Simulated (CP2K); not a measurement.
**CH3F (fluoromethane) at HF/def2-SVP**

We compute energy and forces of CH3F (fluoromethane). 

The results are computed with CP2K 2026.2.

## Step 1: Starting point

CH3F has 5 atoms, charge 0, and is taken as a singlet. As SMILES, `CF`. The coordinates come from a PBE0-D4/def2-TZVP relaxation.

Bond lengths: C1–F2 1.376 Å, C1–H3 1.092 Å, C1–H4 1.092 Å, C1–H5 1.092 Å. Angles: F2–C1–H3 109.1°, F2–C1–H4 109.1°, F2–C1–H5 109.1°, H3–C1–H4 109.9°, H3–C1–H5 109.9°, H4–C1–H5 109.9°.

## Step 2: Energy and forces at HF/def2-SVP

run.inp

```
&GLOBAL
    PROJECT run
    RUN_TYPE ENERGY_FORCE
    PRINT_LEVEL MEDIUM
&END GLOBAL

&FORCE_EVAL
    METHOD QUICKSTEP
    &DFT
        BASIS_SET_FILE_NAME ./def2_svp.basis
        POTENTIAL_FILE_NAME POTENTIAL
        CHARGE 0
        MULTIPLICITY 1
        &QS
            METHOD GAPW
            EPS_DEFAULT 1.0E-10
        &END QS
        ! real-space grids
        &MGRID
            CUTOFF 280
            REL_CUTOFF 50
            NGRIDS 4
        &END MGRID
        &POISSON
            PERIODIC NONE
            POISSON_SOLVER WAVELET
        &END POISSON
        ! SCF settings
        &SCF
            SCF_GUESS ATOMIC
            EPS_SCF 1.0E-06
            MAX_SCF 40
            &OT ON
                MINIMIZER CG
                PRECONDITIONER FULL_ALL
            &END OT
            &OUTER_SCF
                EPS_SCF 1.0E-06
                MAX_SCF 8
            &END OUTER_SCF
        &END SCF
        ! functional
        &XC
            &XC_FUNCTIONAL NONE
            &END XC_FUNCTIONAL
            &HF
                FRACTION 1
                &SCREENING
                    EPS_SCHWARZ 1.0E-09
                    SCREEN_ON_INITIAL_P F
                &END SCREENING
                &INTERACTION_POTENTIAL
                    POTENTIAL_TYPE COULOMB
                &END INTERACTION_POTENTIAL
                &MEMORY
                    MAX_MEMORY 1750
                &END MEMORY
            &END HF
        &END XC
        &PRINT
            &MOMENTS
                PERIODIC F
                REFERENCE COM
                MAX_MOMENT 1
            &END MOMENTS
            &MO_CUBES
                NLUMO 1
                NHOMO -1
                WRITE_CUBE F
            &END MO_CUBES
            &HIRSHFELD OFF
            &END HIRSHFELD
        &END PRINT
    &END DFT
    &SUBSYS
        &CELL
            ABC [angstrom] 10.2 10.2 10.2
            PERIODIC NONE
        &END CELL
        &COORD
            C     -0.050700     0.032900     0.007800
            F      1.094100    -0.710500    -0.168600
            H     -0.918700    -0.626900    -0.058000
            H     -0.104800     0.796000    -0.772000
            H     -0.019800     0.508500     0.990700
        &END COORD
        &TOPOLOGY
            &CENTER_COORDINATES
            &END CENTER_COORDINATES
        &END TOPOLOGY
        &KIND C
            BASIS_SET def2-SVP
            POTENTIAL ALL
        &END KIND
        &KIND F
            BASIS_SET def2-SVP
            POTENTIAL ALL
        &END KIND
        &KIND H
            BASIS_SET def2-SVP
            POTENTIAL ALL
        &END KIND
    &END SUBSYS
    &PRINT
        &FORCES ON
        &END FORCES
    &END PRINT
&END FORCE_EVAL
```

On the command line:

```console
OMP_NUM_THREADS=2 cp2k.psmp -i run.inp > run.out 2>&1
```

What values should one expect? Wanted: total energy; dipole moment; HOMO energy; LUMO energy; HOMO–LUMO gap; largest force on an atom.

**Answer.** As computed:

Level: HF/def2-SVP.

| quantity | value |
| --- | --- |
| total energy | -138.92932 Eh |
| dipole moment | 2.14 D |
| HOMO energy | -14.33 eV |
| LUMO energy | 5.07 eV |
| HOMO–LUMO gap | 19.41 eV |
| largest force on an atom | 0.812 eV/Å |

**Reading.** The largest force is 0.81 eV/Å: the shape isn't a stationary point for this species at this level. Experiment gives 1.85 D for the dipole moment (NIST CCCBDB), so the computed value is 0.29 D (16 %) too high.

**Sources of the measured values.**

NIST CCCBDB quotes, for the gas: dipole moment 1.85 D.

Time and hardware: the CP2K run behind this (5 atoms in its input) took 9.3 s of wall time on 2 threads of Arm Neoverse V2. The host was shared with other jobs, which can slow a run.
